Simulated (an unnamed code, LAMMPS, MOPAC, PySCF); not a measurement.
**Diamond: properties by level of theory**

Reference values: lattice constant a 3.553 Å (measured, static lattice: zero-point anharmonic expansion removed, sources range from 3.543 to 3.555; as tabulated in Mejia-Rodriguez and Trickey (2018), arXiv:1807.09216); bulk modulus 455 GPa (measured, 0 K value with the zero-point phonon effect removed; as tabulated in Mejia-Rodriguez and Trickey (2018), arXiv:1807.09216).

```json
[
 {"level (code)": "LCBOP C.lcbop (LAMMPS)", "lattice constant a (Å)": "3.565", "bulk modulus B0 (GPa)": "439"},
 {"level (code)": "PM7 semi-empirical Hartree-Fock (MOPAC) (MOPAC)", "lattice constant a (Å)": "3.572", "bulk modulus B0 (GPa)": "715"},
 {"level (code)": "LDA (unnamed code)", "lattice constant a (Å)": "3.532", "bulk modulus B0 (GPa)": "468"},
 {"level (code)": "PBE (unnamed code)", "lattice constant a (Å)": "3.572", "bulk modulus B0 (GPa)": "433"},
 {"level (code)": "MP2 (PySCF)", "lattice constant a (Å)": "3.547", "bulk modulus B0 (GPa)": "458"}
]
```

Differences from the reference values (errors of the level alone only where the reference is corrected to a static lattice):

```csv
level,lattice constant a (%),bulk modulus (%)
LCBOP C.lcbop,+0.34,-3.5
PM7 semi-empirical Hartree-Fock (MOPAC),+0.53,+57
LDA,-0.59,+2.9
PBE,+0.53,-4.8
MP2,-0.17,+0.7
```

Nearest by the printed values: MP2 for both. But the MP2 values carry numerical uncertainties of about 0.02 Å and 14 GPa, more than their lead over LDA, so the order isn't settled. Empirical potentials aren't ranked on values they can be fitted to.

Empirical potentials (LCBOP C.lcbop) are fitted to chosen data, which need not cover the solid at hand: agreement can be built in, and what lay outside the fit can be far off.

Caveats: the method was fitted mainly to molecules (PM7 semi-empirical Hartree-Fock (MOPAC)); the run uses a supercell at the zone centre in place of a k mesh (PM7 semi-empirical Hartree-Fock (MOPAC)). The unnamed code's density-functional and Hartree–Fock values are scalar-relativistic unless marked +SOC, with PAW data made under PBE.

Differences are worked out from the printed values.

Computed values are for the static lattice.

The unnamed code is an electronic-structure program.
